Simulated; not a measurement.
# AlCCl (singlet): one geometry, many settings at a displaced geometry (v2), part 2 of 2

Gaussian basis; the settings change from run to run.

### Step 10. CCSD on UHF/cc-pVDZ

File in.yaml:

```yaml
crystal:
  periodic: [false, false, false]
  atoms:
    - {symbol: Al, position_ang: [0.068629, -0.074321, 1.914961]}
    - {symbol: C, position_ang: [-0.096245, 0.432964, 0.081682]}
    - {symbol: Cl, position_ang: [-0.019625, -0.090117, -1.485055]}
basis:
  gaussian: {orbitals: cc-pVDZ}
magnetization: {spin_polarized: true, initial_magnetization: 0}
correlation: {method: ccsd, electrons: outside_noble_gas}
accuracy: high
```

On the command line:

```console
$ dft run in.yaml --threads 1 --pin off --events-out ev --progress --plain --max-ram 2393MiB
```

What it wrote:

```text
Functional definition: HF
  name "HF"
  cite "Fock, Z. Phys. 61, 126 (1930) doi:10.1007/BF01340294"
  parent pbe
  exchange = exact_x
  correlation = 0
1042 factors; integrals over basis functions are off by at most 3.9e-9 eV
mean field evaluation 1: about -20111.5360 eV, gradient 8.6e0 eV
mean field evaluation 2: about -20111.5403 eV, gradient 8.6e0 eV
mean field evaluation 4: about -20112.4938 eV, gradient 2.0e0 eV
mean field evaluation 8: about -20112.6130 eV, gradient 1.7e-1 eV
mean field evaluation 16: about -20112.8266 eV, gradient 1.4e0 eV
mean field evaluation 32: about -20113.9861 eV, gradient 2.7e-8 eV
mean field evaluation 64: about -20111.5335 eV, gradient 8.6e0 eV
mean field evaluation 96: about -20112.6143 eV, gradient 1.7e-8 eV
mean field evaluation 128: about -20113.9770 eV, gradient 1.6e-8 eV
mean field evaluation 160: about -20113.9772 eV, gradient 1.1e-1 eV
mean field evaluation 192: about -20113.8764 eV, gradient 2.9e0 eV
mean field evaluation 224: about -20111.9640 eV, gradient 6.5e0 eV
mean field evaluation 256: about -20113.0368 eV, gradient 3.5e0 eV
mean field evaluation 288: about -20113.9861 eV, gradient 2.1e-2 eV
mean field evaluation 320: about -20113.9861 eV, gradient 5.4e-4 eV
mean field evaluation 352: about -20112.7908 eV, gradient 9.2e-2 eV
mean field evaluation 384: about -20112.7790 eV, gradient 7.2e-1 eV
mean field evaluation 416: about -20112.7889 eV, gradient 6.8e-2 eV
mean field evaluation 448: about -20111.7935 eV, gradient 2.0e0 eV
mean field evaluation 480: about -20112.7919 eV, gradient 6.2e-2 eV
mean field evaluation 512: about -20112.9734 eV, gradient 1.8e0 eV
mean field evaluation 544: about -20113.0854 eV, gradient 7.2e-2 eV
mean field evaluation 576: about -20113.9770 eV, gradient 8.8e-3 eV
mean field evaluation 608: about -20111.1669 eV, gradient 2.0e0 eV
mean field evaluation 640: about -20111.0467 eV, gradient 6.8e-1 eV
mean field evaluation 672: about -20110.2456 eV, gradient 1.7e0 eV
mean field evaluation 704: about -20109.3524 eV, gradient 5.5e0 eV
mean field evaluation 736: about -20113.0786 eV, gradient 1.0e-3 eV
mean field evaluation 768: about -20113.9764 eV, gradient 7.8e-2 eV
mean field evaluation 800: about -20113.0786 eV, gradient 5.9e-3 eV
mean field evaluation 832: about -20111.0408 eV, gradient 5.3e-1 eV
mean field evaluation 864: about -20111.0289 eV, gradient 7.5e-1 eV
mean field evaluation 896: about -20112.3473 eV, gradient 4.2e0 eV
mean field -20113.98608890 eV, -739.1753550178 hartree, gradient 2.7e-8 eV, S^2 1.167407; 24 other end points of the search recorded, 0 dependent functions left out
determinant -20113.98608890 eV, -739.1753550178 hartree, with singles and doubles -20122.32890668 eV, -739.4819479161 hartree
determinant -20113.97696411 eV, -739.1750196876 hartree, with singles and doubles -20122.32777684 eV, -739.4819063954 hartree
determinant -20113.08573886 eV, -739.1422677640 hartree, with singles and doubles -20121.07704519 eV, -739.4359428549 hartree
determinant -20113.07859601 eV, -739.1420052689 hartree, with singles and doubles -20121.06307956 eV, -739.4354296274 hartree
determinant -20112.77177724 eV, -739.1307298874 hartree, with singles and doubles -20121.95141243 eV, -739.4680752581 hartree
determinant -20113.98608890 eV, -739.1753550178 hartree, with singles and doubles -20122.34896643 eV, -739.4826850983 hartree
determinant -20113.97696411 eV, -739.1750196876 hartree, with singles and doubles -20122.34862427 eV, -739.4826725241 hartree
determinant -20112.77177724 eV, -739.1307298874 hartree, with singles and doubles -20122.17979725 eV, -739.4764682455 hartree
determinant -20112.79236528 eV, -739.1314864839 hartree, with singles and doubles -20121.51596305 eV, -739.4520727886 hartree
determinant -20112.74056184 eV, -739.1295827426 hartree, with singles and doubles -20121.57448385 eV, -739.4542233883 hartree
determinant -20112.61430456 eV, -739.1249428728 hartree, with singles and doubles -20121.66095140 eV, -739.4574010123 hartree
11 core orbitals not correlated: weight in the atoms' cores, before any rotation towards them, 1.000 or more for the frozen orbitals, at most 0.000 for the correlated occupied ones
reference -20113.98608890 eV, -739.1753550178 hartree; 7, 7 occupied and 32, 32 virtual orbitals, 1042 factors
second order -7.16220395 eV of doubles, -0.00000000 eV of singles
cycle   1  -8.36286990 eV  change    7.6e-6 eV  update   4.5e-6
cycle   2  -8.36286119 eV  change    8.7e-6 eV  update   3.7e-6
cycle   3  -8.36285562 eV  change    5.6e-6 eV  update   2.5e-6
cycle   4  -8.36285608 eV  change   -4.5e-7 eV  update   1.6e-6
cycle   5  -8.36285600 eV  change    7.5e-8 eV  update   7.5e-7
cycle   6  -8.36285546 eV  change    5.4e-7 eV  update   4.2e-7
cycle   7  -8.36285532 eV  change    1.4e-7 eV  update   1.9e-7
cycle   8  -8.36285529 eV  change    3.4e-8 eV  update   1.2e-7
cycle   9  -8.36285529 eV  change   -4.7e-9 eV  update   8.6e-8
cycle  10  -8.36285527 eV  change    2.6e-8 eV  update   6.8e-8
cycle  11  -8.36285527 eV  change  -8.0e-10 eV  update   5.4e-8
cycle  12  -8.36285532 eV  change   -5.8e-8 eV  update   1.6e-7
cycle  13  -8.36285530 eV  change    2.6e-8 eV  update   7.5e-8
cycle  14  -8.36285535 eV  change   -4.9e-8 eV  update   4.2e-8
cycle  15  -8.36285535 eV  change   9.6e-10 eV  update   2.8e-8
cycle  16  -8.36285535 eV  change   -5.7e-9 eV  update   2.2e-8
cycle  17  -8.36285536 eV  change   -3.6e-9 eV  update   1.8e-8
cycle  18  -8.36285536 eV  change   -3.9e-9 eV  update   1.2e-8
cycle  19  -8.36285536 eV  change   -2.1e-9 eV  update   7.5e-9
cycle  20  -8.36285536 eV  change    3.3e-9 eV  update   4.5e-9
cycle  21  -8.36285536 eV  change    1.0e-9 eV  update   2.7e-9
cycle  22  -8.36285536 eV  change   2.4e-10 eV  update   1.7e-9
WARN: the results are in doubt because among natural orbitals full CI differs from the method by +0.797 eV
Total energy: -20122.34894426 eV, -739.4826842836 hartree
In doubt: among natural orbitals full CI differs from the method by +0.797 eV
```

It took 52 s on 1 thread of Arm Neoverse V1, shared host.

From the report: ⟨S²⟩ of the determinant 1.167 (pure singlet: 0.00); correlation -8.3629 eV; T1 0.040; largest double amplitude 0.07. The determinant of CCSD (⟨S²⟩ 1.17) is far from a pure spin state, so its energy mixes those of several spin states; that is harmless only where they are near-degenerate. The program marks this result as in doubt; its last lines say why.

### Step 11. All runs side by side

 † marks a result that the program doubts.

| level | correlated | functions | energy (eV) | time |
| --- | --- | --- | --- | --- |
| HF/6-31G |  | 35 | -20110.0440 | 0.45 s |
| CASSCF(2,2)/cc-pVDZ |  | 50 | -20113.1446 | 0.87 s |
| CASCI(4,2)/6-31G |  | 35 | -20110.0440 | 0.51 s |
| BCCD(T) on RHF/STO-3G (relativity set) | valence | 23 | -19927.0545 | 0.6 s |
| CCSD on RHF/STO-3G (beside a point charge) † | outside noble gas | 23 | -19888.0838 | 0.48 s |
| MP2 on RHF/cc-pVDZ | outside noble gas | 50 | -20120.4921 | 0.99 s |
| CISD/cc-pVDZ | outside noble gas | 50 | -20120.5400 | 1.4 s |
| BCCD(T) on RHF/cc-pVDZ | all | 50 | -20122.2671 | 2.9 s |
| CCSD on UHF/cc-pVDZ † | outside noble gas | 50 | -20122.3489 | 52 s |

### Step 12. What came out

This closing draws on all 2 parts.

| quantity | value |
| --- | --- |
| runs | 9 |
| quickest | HF/6-31G, 0.45 s |
| slowest | CCSD on UHF/cc-pVDZ †, 52 s |

Total energies in different bases, with other cores or another treatment of relativity can't be set against each other. CCSD on UHF/cc-pVDZ † took 115 times as long as HF/6-31G; the jobs differ in more than the method.
